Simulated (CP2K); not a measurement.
# PM6 run of SCl2O2 (sulfuryl chloride)

Aim: the vertical ionisation energy of SCl2O2 (sulfuryl chloride) at PM6, from 2 runs. 

Program for the calculation: CP2K 2026.2.

11 further runs of the same task are left out: 9 that didn't finish, 2 set aside as unsound or not needed.

**What was measured.**

NIST CCCBDB quotes, for the gas: dipole moment 1.81 D.

The results are compared with them further down.

## Step 1: The system as given

SCl2O2: 5 atoms, total charge 0, spin state singlet. SMILES: `O=S(=O)(Cl)Cl`. The shape is that of a PBE0-D4/def2-TZVP optimisation.

Bond lengths: O1–S2 1.415 Å, S2–O3 1.416 Å, S2–Cl4 2.013 Å, S2–Cl5 2.013 Å. Angles: O1–S2–O3 123.0°, O1–S2–Cl4 107.8°, O1–S2–Cl5 107.8°, O3–S2–Cl4 107.8°, O3–S2–Cl5 107.8°, Cl4–S2–Cl5 100.5°.

## Step 2: The energy at PM6

File gas.inp:

```
&GLOBAL
  PROJECT_NAME gas
  RUN_TYPE ENERGY
  PRINT_LEVEL MEDIUM
&END

&FORCE_EVAL
  METHOD Quickstep
  &DFT
    CHARGE 0
    MULTIPLICITY 1
    ! Quickstep
    &QS
      METHOD PM6
      EPS_DEFAULT 1.0E-10
      &SE
        &COULOMB
          CUTOFF [angstrom] 50
          RC_RANGE [angstrom] 0
        &END
        &EXCHANGE
          CUTOFF [angstrom] 50
          RC_RANGE [angstrom] 0
        &END
      &END
    &END
    ! no periodic images
    &POISSON
      PERIODIC NONE
      POISSON_SOLVER ANALYTIC
    &END
    &SCF
      SCF_GUESS ATOMIC
      EPS_SCF 1.0E-06
      MAX_SCF 100
      &DIAGONALIZATION
        ALGORITHM STANDARD
      &END
      &MIXING
        METHOD DIRECT_P_MIXING
        ALPHA 0.4
      &END
    &END
    &PRINT
      &MOMENTS
        PERIODIC F
        REFERENCE COM
        MAX_MOMENT 1
      &END
      &MO ON
        ENERGIES T
        OCCUPATION_NUMBERS T
        NDIGITS 6
        &EACH
          QS_SCF 0
        &END
        ADD_LAST NUMERIC
      &END
      &HIRSHFELD OFF
      &END
    &END
  &END
  &SUBSYS
    ! box in angstrom
    &CELL
      ABC [angstrom] 12.2 12.6 12.8
      PERIODIC NONE
    &END
    &COORD
      O      0.866100     0.300300    -1.246600
      S     -0.068500     0.126800    -0.197800
      O     -1.381700     0.653700    -0.241000
      Cl    -0.209600    -1.845200     0.179900
      Cl     0.793700     0.764400     1.505600
    &END
    &TOPOLOGY
      &CENTER_COORDINATES
      &END
    &END
  &END
&END
```

On the command line:

```
$ OMP_NUM_THREADS=1 cp2k.psmp gas.inp > gas.out
```

Output, shortened:

```text
CP2K| version string:                                       CP2K version 2026.2
[...]
 GLOBAL| Method name                                                        CP2K
[...]
 GLOBAL| Run type                                                         ENERGY
[...]
                             - Atoms:                                          5
[...]
                             - Spherical basis functions:                     35
[...]
 Number of electrons:                                                         32
[...]
     1 P_Mix/Diag. 0.40E+00    0.0     0.87452365       -42.6860443425 -4.27E+01
[...]
    16 DIIS/Diag.  0.20E-06    0.0     0.00000088       -46.5191835598 -8.70E-12
  *** SCF run converged in    16 steps ***
  Core-core repulsion energy [eV]:                           2224.17897568074977
  Core Hamiltonian energy [eV]:                             -2087.35964091315873
  Two-electron integral energy [eV]:                        -2805.34139061572978
  Electronic energy [eV]:                                   -3490.03033622102339
  Total energy [eV]:                                        -1265.85136054027362
  Atomic reference energy [eV]:                              1262.37527931749082
  Heat of formation [kcal/mol]:                               -80.16034365664196
[...]
 SE_DIPOLE| Moment [Debye]         -0.28762188       0.53120836      -0.82653948
 SE_DIPOLE| Derivative [a.u.]       0.00000000       0.00000000       0.00000000
 ENERGY| Total FORCE_EVAL ( QS ) energy [hartree]            -46.519183559835021
[...]
```

Wall time 0.28 s (1 thread of Arm Neoverse V1, shared host).

## Step 3: The doublet cation

File calc.inp:

```
&GLOBAL
  PROJECT calc
  RUN_TYPE ENERGY
  PRINT_LEVEL MEDIUM
&END GLOBAL

&FORCE_EVAL
  METHOD QUICKSTEP
  &DFT
    CHARGE 1
    MULTIPLICITY 2
    SPIN_POLARIZED T
    # Quickstep
    &QS
      METHOD PM6
      EPS_DEFAULT 1.0E-10
      &SE
        &COULOMB
          CUTOFF [angstrom] 50
          RC_RANGE [angstrom] 0
        &END COULOMB
        &EXCHANGE
          CUTOFF [angstrom] 50
          RC_RANGE [angstrom] 0
        &END EXCHANGE
      &END SE
    &END QS
    &POISSON
      PERIODIC NONE
      POISSON_SOLVER ANALYTIC
    &END POISSON
    &SCF
      SCF_GUESS ATOMIC
      EPS_SCF 1.0E-06
      MAX_SCF 100
      &DIAGONALIZATION
        ALGORITHM STANDARD
      &END DIAGONALIZATION
      &MIXING
        METHOD DIRECT_P_MIXING
        ALPHA 0.4
      &END MIXING
    &END SCF
    &PRINT
      &MOMENTS
        PERIODIC F
        REFERENCE COM
        MAX_MOMENT 1
      &END MOMENTS
      &MO ON
        ENERGIES T
        OCCUPATION_NUMBERS T
        NDIGITS 6
        &EACH
          QS_SCF 0
        &END EACH
        ADD_LAST NUMERIC
      &END MO
      &HIRSHFELD OFF
      &END HIRSHFELD
    &END PRINT
  &END DFT
  # structure
  &SUBSYS
    &CELL
      ABC 12.2 12.6 12.8
      PERIODIC NONE
    &END CELL
    &COORD
      O      0.866100     0.300300    -1.246600
      S     -0.068500     0.126800    -0.197800
      O     -1.381700     0.653700    -0.241000
      Cl    -0.209600    -1.845200     0.179900
      Cl     0.793700     0.764400     1.505600
    &END COORD
    &TOPOLOGY
      &CENTER_COORDINATES
      &END CENTER_COORDINATES
    &END TOPOLOGY
  &END SUBSYS
&END FORCE_EVAL
```

On the command line:

```
$ OMP_NUM_THREADS=1 cp2k.psmp calc.inp > calc.out
```

Output, shortened:

```text
CP2K| version string:                                       CP2K version 2026.2
[...]
 GLOBAL| Method name                                                        CP2K
[...]
 GLOBAL| Run type                                                         ENERGY
[...]
                             - Atoms:                                          5
[...]
                             - Spherical basis functions:                     35
[...]
 Number of electrons:                                                         16
[...]
     1 P_Mix/Diag. 0.40E+00    0.0     0.42822728       -43.1680743990 -4.32E+01
[...]
    39 DIIS/Diag.  0.41E-06    0.0     0.00000075       -46.0671010358 -1.49E-11
  *** SCF run converged in    39 steps ***
  Core-core repulsion energy [eV]:                           2224.17897568074977
  Core Hamiltonian energy [eV]:                             -2026.69246846159854
  Two-electron integral energy [eV]:                        -2902.07215332511805
  Electronic energy [eV]:                                   -3477.72854512415779
  Total energy [eV]:                                        -1253.54956944340779
  Atomic reference energy [eV]:                              1262.37527931749082
  Heat of formation [kcal/mol]:                               203.52572082705748
[...]
 SE_DIPOLE| Moment [Debye]         -0.95420732       1.77234042      -2.75313582
 SE_DIPOLE| Derivative [a.u.]       0.00000000       0.00000000       0.00000000
 ENERGY| Total FORCE_EVAL ( QS ) energy [hartree]            -46.067101035781327
[...]
```

Run time: 0.36 s. Hardware: 1 thread of Arm Neoverse V1, shared host.

## Step 4: Summary of results

At PM6:

| quantity | value |
| --- | --- |
| singlet SCl2O2: total energy | -46.51918 Eh |
| singlet SCl2O2: dipole moment | 1.02 D |
| singlet SCl2O2: HOMO energy | -12.52 eV |
| singlet SCl2O2: heat of formation | -80.2 kcal/mol |
| doublet cation: total energy | -46.06710 Eh |
| doublet cation: HOMO energy (highest over α and β) | -17.47 eV |
| doublet cation: heat of formation | 203.5 kcal/mol |
| vertical ionisation energy (to the doublet cation) | 12.302 eV |

What this shows: The vertical ionisation energy comes to 12.30 eV (1187 kJ/mol). The measured dipole moment is 1.81 D (NIST CCCBDB); the computed value is 0.79 D (43 %) too low.
